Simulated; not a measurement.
# CH5Al (triplet): correlated methods under varied settings at distance Al1–H4 along a hydrogen transfer = 2.357 Å

Aim: run CH5Al (triplet) at one geometry under a spread of methods and options, and see what each costs and gives.

Program: an electronic-structure code, Gaussian basis. Level of theory: the settings change from run to run. These are calculated values, not measurements.

10 further runs of the same task are left out: 1 for a mislabelled method, 7 that didn't finish, 2 set aside as unsound or not needed.

## Step 1: What is computed

The geometry derives from fragments relaxed apart (PBE0/def2-TZVP) and kept rigid, so it is no stationary point. A hydrogen atom is moved between rigid fragments.

7 atoms, charge 0, spin multiplicity 3.

Atoms are counted from 1 here; the program's logs count them from 0.

Bond lengths: Al1–H2 1.586 Å, Al1–H3 1.586 Å, H4–C5 1.090 Å, C5–H6 1.079 Å, C5–H7 1.079 Å. Angles: H2–Al1–H3 120.0°, H4–C5–H6 112.6°, H4–C5–H7 112.6°, H6–C5–H7 134.8°.

Geometry (Å):

```xyz
7

Al   -1.1347    0.0000    0.0000
H    -1.9276    1.3734    0.0000
H    -1.9276   -1.3734    0.0000
H     1.2223    0.0000    0.0000
C     2.3123    0.0000    0.0000
H     2.7268    0.0000    0.9962
H     2.7268    0.0000   -0.9962
```

## Step 2: BCCD on ROHF/cc-pVDZ

Input file in.yaml:

```yaml
crystal:
  periodic: [false, false, false]
  atoms:
    - {symbol: Al, position_ang: [-1.134686, 0.000000, 0.000000]}
    - {symbol: H, position_ang: [-1.927609, 1.373384, 0.000000]}
    - {symbol: H, position_ang: [-1.927609, -1.373384, 0.000000]}
    - {symbol: H, position_ang: [1.222314, 0.000000, 0.000000]}
    - {symbol: C, position_ang: [2.312314, 0.000000, 0.000000]}
    - {symbol: H, position_ang: [2.726782, 0.000000, 0.996161]}
    - {symbol: H, position_ang: [2.726782, 0.000000, -0.996161]}
basis:
  gaussian: {orbitals: cc-pVDZ}
magnetization: {spin_polarized: false, initial_magnetization: 2}
correlation: {method: bccd, electrons: outside_noble_gas}
accuracy: high
scf: {lower_state_search: off}
```

Started as:

```console
$ dft run in.yaml --threads 1 --pin off --events-out ev --progress --plain --max-ram 2393MiB
```

Standard output (excerpt; [...] marks lines left out):

```text
Functional definition: HF
  name "HF"
  cite "Fock, Z. Phys. 61, 126 (1930) doi:10.1007/BF01340294"
  parent pbe
[...]
1247 factors; integrals over basis functions are off by at most 3.7e-9 eV
[...]
mean field -7688.93347974 eV, -282.5630936343 hartree, gradient 8.0e-8 eV, S^2 2.000000; 0 other end points of the search recorded, 0 dependent functions left out
6 core orbitals not correlated: weight in the atoms' cores, before any rotation towards them, 1.000 or more for the frozen orbitals, at most 0.000 for the correlated occupied ones
reference -7688.93347974 eV, -282.5630936343 hartree; 7, 5 occupied and 44, 46 virtual orbitals, 1247 factors
second order -5.15854278 eV of doubles, -0.08993689 eV of singles
cycle   1  -6.10489191 eV  change   -8.5e-1 eV  update   6.4e-2
[...]
cycle  21  -6.39793221 eV  change  -8.7e-10 eV  update   1.5e-9
Total energy: -7695.33141195 eV, -282.7982133062 hartree
Checks for a lower state left out: stability, starts, cluster_reference, orbital_swaps, neighbouring_geometries, increment
```

Wall time 4.5 s (1 thread of Arm Neoverse V1, shared host); peak memory 0.34 GiB.

From the report: correlation -6.3979 eV; largest double amplitude 0.04.

## Step 3: CISD/6-31G

in.yaml: that of step 2 with these lines changed.

```diff
@@ -11,6 +11,6 @@
 basis:
-  gaussian: {orbitals: cc-pVDZ}
+  gaussian: {orbitals: 6-31G}
 magnetization: {spin_polarized: false, initial_magnetization: 2}
-correlation: {method: bccd, electrons: outside_noble_gas}
-accuracy: high
-scf: {lower_state_search: off}
+hamiltonian: {pseudopotentials: {relativity: scalar}}
+correlation: {active_space: {ras: {orbitals: [5, 2, 19], electrons: 12, max_holes: 2, max_particles: 2}, fixed_orbitals: true}}
+output: {forces: true}
```

The command is unchanged.

Standard output (excerpt; [...] marks lines left out):

```text
Functional definition: HF
  name "HF"
  cite "Fock, Z. Phys. 61, 126 (1930) doi:10.1007/BF01340294"
  parent pbe
[...]
425 factors; integrals over basis functions are off by at most 2.8e-4 eV
[...]
mean field -7698.70093922 eV, -282.9220411496 hartree, gradient 2.0e-6 eV, S^2 2.000000; 2 other end points of the search recorded, 0 dependent functions left out
reference -7698.70093922 eV, -282.9220411496 hartree; 13, 11 occupied and 19, 21 virtual orbitals, 425 factors
state -7702.40072932 eV, -283.0580059276 hartree
[...]
Total energy: -7702.40072932 eV, -283.0580059276 hartree
Relativity: scalar
Atom 0 at    -1.134686     0.000000     0.000000 Å, force     0.047982     0.000000    -0.000000 eV/Å
Atom 1 at    -1.927609     1.373384     0.000000 Å, force    -0.415223     0.515959     0.000000 eV/Å
Atom 2 at    -1.927609    -1.373384     0.000000 Å, force    -0.415223    -0.515959    -0.000000 eV/Å
Atom 3 at     1.222314     0.000000     0.000000 Å, force     0.137935     0.000000    -0.000000 eV/Å
Atom 4 at     2.312314     0.000000     0.000000 Å, force    -1.290660    -0.000000     0.000000 eV/Å
Atom 5 at     2.726782     0.000000     0.996161 Å, force     0.967594     0.000000    -0.150566 eV/Å
Atom 6 at     2.726782     0.000000    -0.996161 Å, force     0.967594     0.000000     0.150566 eV/Å
Dipole moment:     0.150143     0.000000     0.000000 e Å
```

Wall time 2.6 s (1 thread of Arm Neoverse V1, shared host).

From the report: 22,012 determinants.

## Step 4: CISD/6-31G

in.yaml: that of step 3 with these lines changed.

```diff
@@ -13,3 +13,2 @@
 magnetization: {spin_polarized: false, initial_magnetization: 2}
-hamiltonian: {pseudopotentials: {relativity: scalar}}
 correlation: {active_space: {ras: {orbitals: [5, 2, 19], electrons: 12, max_holes: 2, max_particles: 2}, fixed_orbitals: true}}
```

Launched as before.

Standard output (excerpt; [...] marks lines left out):

```text
Functional definition: HF
  name "HF"
  cite "Fock, Z. Phys. 61, 126 (1930) doi:10.1007/BF01340294"
  parent pbe
[...]
425 factors; integrals over basis functions are off by at most 2.8e-4 eV
[...]
mean field -7687.53040170 eV, -282.5115314673 hartree, gradient 1.9e-6 eV, S^2 2.000000; 2 other end points of the search recorded, 0 dependent functions left out
reference -7687.53040170 eV, -282.5115314673 hartree; 13, 11 occupied and 19, 21 virtual orbitals, 425 factors
state -7691.22875967 eV, -282.6474436159 hartree
[...]
Total energy: -7691.22875967 eV, -282.6474436159 hartree
Atom 0 at    -1.134686     0.000000     0.000000 Å, force     0.054420    -0.000000     0.000000 eV/Å
Atom 1 at    -1.927609     1.373384     0.000000 Å, force    -0.419604     0.523685     0.000000 eV/Å
Atom 2 at    -1.927609    -1.373384     0.000000 Å, force    -0.419604    -0.523685     0.000000 eV/Å
Atom 3 at     1.222314     0.000000     0.000000 Å, force     0.134625    -0.000000     0.000000 eV/Å
Atom 4 at     2.312314     0.000000     0.000000 Å, force    -1.288278     0.000000    -0.000000 eV/Å
Atom 5 at     2.726782     0.000000     0.996161 Å, force     0.969221     0.000000    -0.145658 eV/Å
Atom 6 at     2.726782     0.000000    -0.996161 Å, force     0.969221     0.000000     0.145658 eV/Å
Dipole moment:     0.150537    -0.000000    -0.000000 e Å
```

Run time: 2.5 s. Hardware: 1 thread of Arm Neoverse V1, shared host.

From the report: 22,012 determinants.

## Step 5: MP2 on ROHF/cc-pVDZ

in.yaml: that of step 4 with these lines changed.

```diff
@@ -11,5 +11,6 @@
 basis:
-  gaussian: {orbitals: 6-31G}
+  gaussian: {orbitals: cc-pVDZ}
 magnetization: {spin_polarized: false, initial_magnetization: 2}
-correlation: {active_space: {ras: {orbitals: [5, 2, 19], electrons: 12, max_holes: 2, max_particles: 2}, fixed_orbitals: true}}
+correlation: {method: mp2, electrons: outside_noble_gas}
+scf: {lower_state_search: off}
 output: {forces: true}
```

Same command.

Standard output (excerpt; [...] marks lines left out):

```text
Functional definition: HF
  name "HF"
  cite "Fock, Z. Phys. 61, 126 (1930) doi:10.1007/BF01340294"
  parent pbe
[...]
525 factors; integrals over basis functions are off by at most 1.5e-3 eV
[...]
mean field -7688.93343073 eV, -282.5630918330 hartree, gradient 8.4e-6 eV, S^2 2.000000; 0 other end points of the search recorded, 0 dependent functions left out
6 core orbitals not correlated: weight in the atoms' cores, before any rotation towards them, 1.000 or more for the frozen orbitals, at most 0.000 for the correlated occupied ones
reference -7688.93343073 eV, -282.5630918330 hartree; 7, 5 occupied and 44, 46 virtual orbitals, 525 factors
second order -5.15850402 eV of doubles, -0.08993726 eV of singles
[...]
Total energy: -7694.18187201 eV, -282.7559684927 hartree
Atom 0 at    -1.134686     0.000000     0.000000 Å, force    -0.365053    -0.000000    -0.000000 eV/Å
Atom 1 at    -1.927609     1.373384     0.000000 Å, force    -0.171846     0.132028     0.000000 eV/Å
Atom 2 at    -1.927609    -1.373384     0.000000 Å, force    -0.171846    -0.132028     0.000000 eV/Å
Atom 3 at     1.222314     0.000000     0.000000 Å, force    -0.110337     0.000000     0.000000 eV/Å
Atom 4 at     2.312314     0.000000     0.000000 Å, force    -1.149349    -0.000000    -0.000000 eV/Å
Atom 5 at     2.726782     0.000000     0.996161 Å, force     0.984216     0.000000     0.027461 eV/Å
Atom 6 at     2.726782     0.000000    -0.996161 Å, force     0.984216     0.000000    -0.027461 eV/Å
Dipole moment:     0.156540    -0.000000    -0.000000 e Å
Checks for a lower state left out: starts, cluster_reference, orbital_swaps, neighbouring_geometries, increment
```

Wall time 0.81 s (1 thread of Arm Neoverse V1, shared host).

## Step 6: MP2 on UHF/STO-3G

in.yaml: that of step 5 with these lines changed.

```diff
@@ -11,6 +11,5 @@
 basis:
-  gaussian: {orbitals: cc-pVDZ}
-magnetization: {spin_polarized: false, initial_magnetization: 2}
-correlation: {method: mp2, electrons: outside_noble_gas}
-scf: {lower_state_search: off}
+  gaussian: {orbitals: STO-3G}
+magnetization: {spin_polarized: true, initial_magnetization: 2}
+correlation: {method: mp2, electrons: all}
 output: {forces: true}
```

Launched as before.

Standard output (excerpt; [...] marks lines left out):

```text
Functional definition: HF
  name "HF"
  cite "Fock, Z. Phys. 61, 126 (1930) doi:10.1007/BF01340294"
  parent pbe
[...]
218 factors; integrals over basis functions are off by at most 6.0e-5 eV
[...]
mean field -7595.83644262 eV, -279.1418406234 hartree, gradient 9.8e-7 eV, S^2 2.023401; 0 other end points of the search recorded, 0 dependent functions left out
reference -7595.83644262 eV, -279.1418406234 hartree; 13, 11 occupied and 6, 8 virtual orbitals, 218 factors
second order -1.91080931 eV of doubles, -0.00000000 eV of singles
[...]
Total energy: -7597.74725193 eV, -279.2120615702 hartree
Atom 0 at    -1.134686     0.000000     0.000000 Å, force    -1.013860    -0.000000     0.000000 eV/Å
Atom 1 at    -1.927609     1.373384     0.000000 Å, force     0.399639    -1.428492     0.000000 eV/Å
Atom 2 at    -1.927609    -1.373384     0.000000 Å, force     0.399639     1.428492     0.000000 eV/Å
Atom 3 at     1.222314     0.000000     0.000000 Å, force    -0.650744    -0.000000    -0.000000 eV/Å
Atom 4 at     2.312314     0.000000     0.000000 Å, force    -1.666251     0.000000    -0.000000 eV/Å
Atom 5 at     2.726782     0.000000     0.996161 Å, force     1.265789    -0.000000    -0.004545 eV/Å
Atom 6 at     2.726782     0.000000    -0.996161 Å, force     1.265789     0.000000     0.004545 eV/Å
Dipole moment:     0.249588     0.000000    -0.000000 e Å
```

Wall time 0.18 s (1 thread of Arm Neoverse V1, shared host).

From the report: ⟨S²⟩ of the determinant 2.023 (pure triplet: 2.00).

## Step 7: MRCISD+Q(relaxed)(4,6)/STO-3G

in.yaml: that of step 6 with these lines changed.

```diff
@@ -12,4 +12,3 @@
   gaussian: {orbitals: STO-3G}
-magnetization: {spin_polarized: true, initial_magnetization: 2}
-correlation: {method: mp2, electrons: all}
-output: {forces: true}
+magnetization: {spin_polarized: false, initial_magnetization: 2}
+correlation: {method: fic_mrcisd_q_relaxed, electrons: all, active_space: {window: {electrons: 4, orbitals: 6}}}
```

Same command.

Standard output (excerpt; [...] marks lines left out):

```text
Functional definition: HF
  name "HF"
  cite "Fock, Z. Phys. 61, 126 (1930) doi:10.1007/BF01340294"
  parent pbe
[...]
218 factors; integrals over basis functions are off by at most 6.0e-5 eV
[...]
mean field -7595.66193573 eV, -279.1354276135 hartree, gradient 9.2e-7 eV, S^2 2.000000; 0 other end points of the search recorded, 0 dependent functions left out
reference -7595.66193573 eV, -279.1354276135 hartree; 13, 11 occupied and 6, 8 virtual orbitals, 218 factors
state -7596.18080844 eV, -279.1544958338 hartree
contracted CI cycle   1: correlation 0.00000000 eV, 0.0000000000 hartree, residual 1.17e1 eV
contracted CI cycle   2: correlation -2.26696780 eV, -0.0833095299 hartree, residual 2.86e0 eV
contracted CI cycle   3: correlation -2.36359259 eV, -0.0868604255 hartree, residual 7.34e-1 eV
contracted CI cycle   4: correlation -2.37011607 eV, -0.0871001591 hartree, residual 1.41e-1 eV
[...]
state -7596.17883301 eV, -279.1544232382 hartree
contracted CI cycle   1: correlation 0.00000000 eV, 0.0000000000 hartree, residual 1.14e1 eV
contracted CI cycle   2: correlation -2.20370744 eV, -0.0809847546 hartree, residual 3.63e0 eV
contracted CI cycle   3: correlation -2.35182425 eV, -0.0864279470 hartree, residual 7.40e-1 eV
contracted CI cycle   4: correlation -2.35995788 eV, -0.0867268525 hartree, residual 1.65e-1 eV
contracted CI cycle   5: correlation -2.36052354 eV, -0.0867476400 hartree, residual 4.62e-2 eV
contracted CI cycle   6: correlation -2.36056751 eV, -0.0867492558 hartree, residual 1.56e-2 eV
contracted CI cycle   7: correlation -2.36057322 eV, -0.0867494658 hartree, residual 5.21e-3 eV
contracted CI cycle   8: correlation -2.36057366 eV, -0.0867494820 hartree, residual 1.33e-3 eV
state -7596.17883301 eV, -279.1544232382 hartree; corrected -7598.68185734 eV, -279.2464076859 hartree
state -7596.18080844 eV, -279.1544958338 hartree; corrected -7598.68495216 eV, -279.2465214182 hartree
Total energy: -7598.68495216 eV, -279.2465214182 hartree
```

It took 1.8 s on 1 thread of Arm Neoverse V1, shared host.

From the report: 125 determinants; active occupations 1.97, 1.00, 1.00, 0.03, 0.01, 0.00.

## Step 8: BCCD/def2-mTZVP

in.yaml: that of step 7 with these lines changed.

```diff
@@ -11,4 +11,7 @@
 basis:
-  gaussian: {orbitals: STO-3G}
+  gaussian: {orbitals: def2-mTZVP}
 magnetization: {spin_polarized: false, initial_magnetization: 2}
-correlation: {method: fic_mrcisd_q_relaxed, electrons: all, active_space: {window: {electrons: 4, orbitals: 6}}}
+hamiltonian: {xc: {name: r2SCAN}}
+correlation: {method: bccd, electrons: outside_noble_gas}
+scf: {lower_state_search: full}
+output: {forces: true}
```

Launched as before.

Standard output (excerpt; [...] marks lines left out):

```text
Functional definition: r2SCAN
  name "r2SCAN"
  cite "Furness, Kaplan, Ning, Perdew & Sun, J. Phys. Chem. Lett. 11, 8208 (2020) doi:10.1021/acs.jpclett.0c02405"
  cite "Furness, Kaplan, Ning, Perdew & Sun, J. Phys. Chem. Lett. 11, 9248 (2020) doi:10.1021/acs.jpclett.0c03077"
  parent r2scan
[...]
550 factors; integrals over basis functions are off by at most 1.2e-3 eV
[...]
mean field -7709.90130624 eV, -283.3336470457 hartree, gradient 2.1e-6 eV, S^2 2.000000; 8 other end points of the search recorded, 0 dependent functions left out
6 core orbitals not correlated: weight in the atoms' cores, before any rotation towards them, 1.000 or more for the frozen orbitals, at most 0.000 for the correlated occupied ones
reference -7688.83170043 eV, -282.5593533133 hartree; 7, 5 occupied and 43, 45 virtual orbitals, 550 factors
second order -4.51767553 eV of doubles, -0.24241042 eV of singles
cycle   1  -5.32042046 eV  change   -5.6e-1 eV  update   6.1e-2
[...]
cycle  13  -5.58789828 eV  change    2.7e-7 eV  update   4.5e-7
[...]
Total energy: -7694.41959871 eV, -282.7647047876 hartree
Atom 0 at    -1.134686     0.000000     0.000000 Å, force    -0.247231     0.000000    -0.000000 eV/Å
Atom 1 at    -1.927609     1.373384     0.000000 Å, force    -0.251916     0.262123    -0.000000 eV/Å
Atom 2 at    -1.927609    -1.373384     0.000000 Å, force    -0.251916    -0.262123    -0.000000 eV/Å
Atom 3 at     1.222314     0.000000     0.000000 Å, force     0.345136     0.000000     0.000000 eV/Å
Atom 4 at     2.312314     0.000000     0.000000 Å, force    -1.251762    -0.000000    -0.000000 eV/Å
Atom 5 at     2.726782     0.000000     0.996161 Å, force     0.828845     0.000000    -0.326604 eV/Å
Atom 6 at     2.726782     0.000000    -0.996161 Å, force     0.828845     0.000000     0.326604 eV/Å
Dipole moment:     0.138483     0.000000    -0.000000 e Å
```

Run time: 21 s. Hardware: 1 thread of Arm Neoverse V1, shared host; peak memory 0.29 GiB.

From the report: correlation -5.5879 eV; largest double amplitude 0.04.

## Step 9: All runs side by side

Where basis and cores are those of an earlier UCCSDT(Q)/cc-pVDZ run (-7695.4778 eV), and the state is the same kind, the miss against it is given.

| level | correlated | functions | energy (eV) | from UCCSDT(Q) (meV) | time |
| --- | --- | --- | --- | --- | --- |
| BCCD on ROHF/cc-pVDZ | outside noble gas | 57 | -7695.3314 | 146.4 | 4.5 s |
| CISD/6-31G (relativity set) | outside noble gas | 32 | -7702.4007 |  | 2.6 s |
| CISD/6-31G | outside noble gas | 32 | -7691.2288 |  | 2.5 s |
| MP2 on ROHF/cc-pVDZ | outside noble gas | 57 | -7694.1819 | 1295.9 | 0.81 s |
| MP2 on UHF/STO-3G | all | 19 | -7597.7473 |  | 0.18 s |
| MRCISD+Q(relaxed)(4,6)/STO-3G | all | 19 | -7598.6850 |  | 1.8 s |
| BCCD/def2-mTZVP (on r2SCAN orbitals) | outside noble gas | 56 | -7694.4196 |  | 21 s |

## Step 10: What came out

| quantity | value |
| --- | --- |
| runs | 7 |
| quickest | MP2 on UHF/STO-3G, 0.18 s |
| slowest | BCCD/def2-mTZVP (on r2SCAN orbitals), 21 s |

Total energies in different bases, with other cores or another treatment of relativity can't be set against each other. BCCD/def2-mTZVP (on r2SCAN orbitals) took 114 times as long as MP2 on UHF/STO-3G; the jobs differ in more than the method. Among the correlated runs with a miss given, it spans +146 to +1296 meV.
